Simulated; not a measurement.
# AlSF (triplet): relaxing a cheap start

Where does this start of AlSF (triplet) end when it is relaxed?

Method: UKS PBE0/def2-TZVP; program: unnamed code, Gaussian basis.

## (1) The system as given

3 atoms, charge 0, spin multiplicity 3.

Atoms are counted from 1 here; the program's logs count them from 0.

Bond lengths: F1–Al2 1.657 Å, Al2–S3 2.242 Å. Angles: F1–Al2–S3 125.1°.

The start was built by rule and, where that kept it together, relaxed with GFN2-xTB. Sticks and bond lists go by distance. 

## (2) The run

Contents of in.yaml:

```yaml
crystal:
  periodic: [false, false, false]
  atoms:
    - {symbol: F, position_ang: [-1.909250, -0.319711, -0.003286]}
    - {symbol: Al, position_ang: [-0.510606, 0.568950, 0.004711]}
    - {symbol: S, position_ang: [1.560881, -0.289323, -0.002017]}
basis:
  gaussian: {orbitals: def2-TZVP}
magnetization: {spin_polarized: true, initial_magnetization: 2}
hamiltonian: {xc: pbe0}
relax: {f_tol: 0.004, max_steps: 80}
```

Command:

```
$ dft run in.yaml --threads 1 --pin off --events-out ev --progress --plain --max-ram 2176MiB
```

Output:

```text
Functional definition: PBE0
  name "PBE0"
  cite "Adamo & Barone, J. Chem. Phys. 110, 6158 (1999) doi:10.1063/1.478522"
  cite "Perdew, Burke & Ernzerhof, Phys. Rev. Lett. 77, 3865 (1996) doi:10.1103/PhysRevLett.77.3865"
  parent pbe
  parameter a = 0.25
  parameter kappa = 0.804
  parameter beta = 0.06672455060314922
  exchange = (1 - a)*pbe_x(kappa = kappa, mu = beta*pi^2/3) + a*exact_x
  correlation = pbe_c(beta = beta)
706 factors; their error is unknown
mean field evaluation 1: about -20139.5619 eV, gradient 2.8e1 eV
mean field evaluation 2: about -20132.5343 eV, gradient 5.7e1 eV
mean field evaluation 4: about -20142.1891 eV, gradient 2.0e0 eV
mean field evaluation 8: about -20142.2106 eV, gradient 5.3e-2 eV
mean field evaluation 16: about -20142.2591 eV, gradient 2.4e-4 eV
mean field -20142.25913536 eV, -740.2143703107 hartree, gradient 9.8e-6 eV, S^2 2.006789; 1 other end points of the search recorded, 0 dependent functions left out
the calculation of the forces begins
reference -20142.25916056 eV, -740.2143712369 hartree; 20, 18 occupied and 85, 87 virtual orbitals, 706 factors
relax step   1: F+E_penalty+E_count = -20142.25913536 eV  Δ(F+E_penalty+E_count) = +0.000e0 eV  max|allowed force component| = 2.996e-1 eV/Å  Δτ_max = 0.0000 Å  (59 SCF iters, accepted)
these checks for a lower state are left out or cut short: starts, cluster_reference, orbital_swaps, neighbouring_geometries, increment
706 factors; their error is unknown
mean field evaluation 32: about -20142.2479 eV, gradient 1.7e-1 eV
mean field -20142.29818597 eV, -740.2158053944 hartree, gradient 5.1e-6 eV, S^2 2.006754; 0 other end points of the search recorded, 0 dependent functions left out
the calculation of the forces begins
reference -20142.29821083 eV, -740.2158063080 hartree; 20, 18 occupied and 85, 87 virtual orbitals, 706 factors
relax step   2: F+E_penalty+E_count = -20142.29818597 eV  Δ(F+E_penalty+E_count) = -3.905e-2 eV  max|allowed force component| = 2.906e-1 eV/Å  Δτ_max = 0.1095 Å  (52 SCF iters, accepted)
these checks for a lower state are left out or cut short: starts, cluster_reference, orbital_swaps, neighbouring_geometries, increment
706 factors; their error is unknown
mean field -20142.30133734 eV, -740.2159212049 hartree, gradient 2.8e-6 eV, S^2 2.006647; 0 other end points of the search recorded, 0 dependent functions left out
the calculation of the forces begins
reference -20142.30136218 eV, -740.2159221180 hartree; 20, 18 occupied and 85, 87 virtual orbitals, 706 factors
relax step   3: F+E_penalty+E_count = -20142.30133734 eV  Δ(F+E_penalty+E_count) = -3.151e-3 eV  max|allowed force component| = 1.585e-1 eV/Å  Δτ_max = 0.0096 Å  (50 SCF iters, accepted)
these checks for a lower state are left out or cut short: starts, cluster_reference, orbital_swaps, neighbouring_geometries, increment
706 factors; their error is unknown
mean field evaluation 64: about -20142.3025 eV, gradient 1.1e-5 eV
mean field -20142.30247906 eV, -740.2159631625 hartree, gradient 2.8e-6 eV, S^2 2.006557; 0 other end points of the search recorded, 0 dependent functions left out
the calculation of the forces begins
reference -20142.30250390 eV, -740.2159640752 hartree; 20, 18 occupied and 85, 87 virtual orbitals, 706 factors
relax step   4: F+E_penalty+E_count = -20142.30247906 eV  Δ(F+E_penalty+E_count) = -1.142e-3 eV  max|allowed force component| = 1.577e-2 eV/Å  Δτ_max = 0.0092 Å  (50 SCF iters, accepted)
these checks for a lower state are left out or cut short: starts, cluster_reference, orbital_swaps, neighbouring_geometries, increment
706 factors; their error is unknown
mean field -20142.30248478 eV, -740.2159633728 hartree, gradient 7.9e-6 eV, S^2 2.006564; 0 other end points of the search recorded, 0 dependent functions left out
the calculation of the forces begins
reference -20142.30250962 eV, -740.2159642854 hartree; 20, 18 occupied and 85, 87 virtual orbitals, 706 factors
relax step   5: F+E_penalty+E_count = -20142.30248478 eV  Δ(F+E_penalty+E_count) = -5.722e-6 eV  max|allowed force component| = 5.477e-4 eV/Å  Δτ_max = 0.0005 Å  (37 SCF iters, accepted)
706 factors; their error is unknown
mean field evaluation 96: about -20142.3025 eV, gradient 9.6e-4 eV
mean field -20142.30248478 eV, -740.2159633728 hartree, gradient 7.9e-6 eV, S^2 2.006564; 2 other end points of the search recorded, 0 dependent functions left out
the calculation of the forces begins
reference -20142.30250962 eV, -740.2159642854 hartree; 20, 18 occupied and 85, 87 virtual orbitals, 706 factors
Total energy: -20142.30250962 eV, -740.2159642854 hartree
Atom 0 at    -1.800349    -0.377235    -0.003746 Å, force     0.000314     0.000103     0.000001 eV/Å
Atom 1 at    -0.518140     0.666446     0.005542 Å, force    -0.000548     0.000114     0.000001 eV/Å
Atom 2 at     1.459514    -0.329295    -0.002388 Å, force     0.000234    -0.000217    -0.000002 eV/Å
Dipole moment:     0.080624     0.341736     0.002942 e Å
```

Wall time 75 s (1 thread of Arm Neoverse N1, shared host); peak memory 0.29 GiB.

Step by step:

```
step  energy from step 1 (eV)  largest force component (eV/Å)
   1                   0.0000                          0.2996
   2                  -0.0391                          0.2906
   3                  -0.0422                          0.1585
   4                  -0.0433                          0.0158
   5                  -0.0433                          0.0005
```

Bond lengths before and after, largest changes first:

```
  bond  before (Å)  after (Å)  change (Å)
Al2–S3       2.242      2.214      -0.028
F1–Al2       1.657      1.653      -0.004
```

Mulliken charges at the end point, from the report:

```
atom  value (e)
  F1      -0.32
 Al2       0.49
  S3      -0.17
```

At the end: Bond lengths: F1–Al2 1.653 Å, Al2–S3 2.214 Å. Angles: F1–Al2–S3 114.1°.

## (3) Outcome

| quantity | value |
| --- | --- |
| steps | 5 |
| energy gained | 0.043 eV |
| shift from the start (rms) | 0.110 Å |
| total energy | -20142.3025 eV |
| dipole moment | 1.69 D |
| ⟨S²⟩ | 2.007 |

**Reading.** The bonds of the start are those of the end. Al2–S3 went from 2.242 to 2.214 Å. No vibrations were run, so this is a stationary point, not a proven minimum, and this spin need not be the ground state's.
